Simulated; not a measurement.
**AlH (singlet): inputs that go wrong at distance Al1–H2 = 1.519 Å**

2 inputs are run for AlH (singlet) as typed; the log has to tell whether the result can be used and what must change.

Computed with an electronic-structure code, Gaussian basis. Level: the settings change from run to run.

17 further runs of the same task are left out: 10 that didn't finish, 7 set aside as unsound or not needed.

**1. What is computed**

The geometry derives from a PBE0/def2-TZVP stationary point (not a proven minimum). One bond is set to the value named and the two fragments are kept rigid.

2 atoms, charge 0, spin multiplicity 1.

Atoms are counted from 1 here; the program's logs count them from 0.

Bond lengths: Al1–H2 1.519 Å.

Geometry (Å):

| atom | x (Å) | y (Å) | z (Å) |
| --- | --- | --- | --- |
| Al1 | 0.0000 | 0.0000 | 0.0000 |
| H2 | 0.0000 | 0.0000 | 1.5190 |

**2. Try 1**

The input, in.yaml:

```yaml
crystal:
  periodic: [false, false, false]
  atoms:
    - {symbol: Al, position_ang: [0.000000, 0.000000, 0.000000]}
    - {symbol: H, position_ang: [0.000000, 0.000000, 1.519000]}
basis:
  gaussian: {orbitals: aug-cc-pVTZ}
magnetization: {spin_polarized: false}
correlation: {method: ccsdtq, electrons: all}
```

The run is started by

```console
> dft run in.yaml --threads 1 --pin off --events-out ev --progress --plain --max-ram 2393MiB
```

Standard output:

```text
Functional definition: HF
  name "HF"
  cite "Fock, Z. Phys. 61, 126 (1930) doi:10.1007/BF01340294"
  parent pbe
  exchange = exact_x
  correlation = 0
778 factors; integrals over basis functions are off by at most 1.8e-7 eV
mean field evaluation 1: about -6597.2959 eV, gradient 6.9e0 eV
mean field evaluation 2: about -6597.2977 eV, gradient 6.9e0 eV
mean field evaluation 4: about -6597.6097 eV, gradient 4.2e-1 eV
mean field evaluation 8: about -6597.6116 eV, gradient 1.6e-4 eV
mean field evaluation 16: about -6584.6933 eV, gradient 1.6e1 eV
mean field evaluation 32: about -6589.7216 eV, gradient 8.1e0 eV
mean field -6597.61161190 eV, -242.4577547156 hartree, gradient 2.2e-6 eV, S^2 0.000000; 3 other end points of the search recorded, 0 dependent functions left out; unrestricted orbitals would lower it
determinant -6597.61161190 eV, -242.4577547156 hartree, with singles and doubles -6601.78259207 eV, -242.6110354096 hartree
determinant -6591.30805149 eV, -242.2261031432 hartree, with singles and doubles -6595.64656270 eV, -242.3855404893 hartree
reference -6597.61161190 eV, -242.4577547156 hartree; 7, 7 occupied and 66, 66 virtual orbitals, 778 factors
Error: with its amplitudes the run needs 31.85 GiB of memory by its plan, which may be too low or too high, and 2.33 GiB are given
refused for memory
```

Run time: 1.1 s. Hardware: 1 thread of Arm Neoverse V2, shared host.

What is wrong: The run was refused for memory. The method is too large for the memory allowed. Fix: freeze cores, shrink the basis or take a lower level.

**3. Try 2**

The input, in.yaml:

```yaml
crystal:
  periodic: [false, false, false]
  atoms:
    - {symbol: Al, position_ang: [0.000000, 0.000000, 0.000000]}
    - {symbol: H, position_ang: [0.000000, 0.000000, 1.519000]}
basis:
  gaussian: {orbitals: x2c-TZVPPall}
correlation: {active_space: {window: {electrons: 6, orbitals: 2}}}
scf: {lower_state_search: off}
```

Same command.

Standard output:

```text
Functional definition: HF
  name "HF"
  cite "Fock, Z. Phys. 61, 126 (1930) doi:10.1007/BF01340294"
  parent pbe
  exchange = exact_x
  correlation = 0
these checks for a lower state are left out or cut short: stability, starts, cluster_reference, orbital_swaps, neighbouring_geometries, increment
317 factors; integrals over basis functions are off by at most 1.8e-3 eV
mean field evaluation 1: about -6609.0901 eV, gradient 6.7e0 eV
mean field evaluation 2: about -6609.0913 eV, gradient 6.7e0 eV
mean field evaluation 4: about -6609.3621 eV, gradient 3.9e-1 eV
mean field evaluation 8: about -6609.3630 eV, gradient 9.1e-4 eV
mean field -6609.36296091 eV, -242.8896088263 hartree, gradient 8.5e-7 eV, S^2 0.000000; 0 other end points of the search recorded, 0 dependent functions left out
reference -6609.36296091 eV, -242.8896088263 hartree; 7, 7 occupied and 49, 49 virtual orbitals, 317 factors
Error: 6 electrons in 2 orbitals form no window around the highest filled level of the reference
```

It took 0.15 s on 1 thread of Arm Neoverse V2, shared host.

What is wrong: The run stopped with an error. The active window can't be built from these electrons and orbitals. Cure: choose counts that fit the spin, the electrons and the basis.

**4. Summary**

| try | level | ended | cause | time |
| --- | --- | --- | --- | --- |
| 1 | CCSDTQ on RHF/aug-cc-pVTZ | out of memory | the method is too large for the memory allowed | 1.1 s |
| 2 | CASSCF(6,2)/x2c-TZVPPall | stopped by an error | the active window can't be built from these electrons and orbitals | 0.15 s |

1 out of memory, 1 stopped by an error.
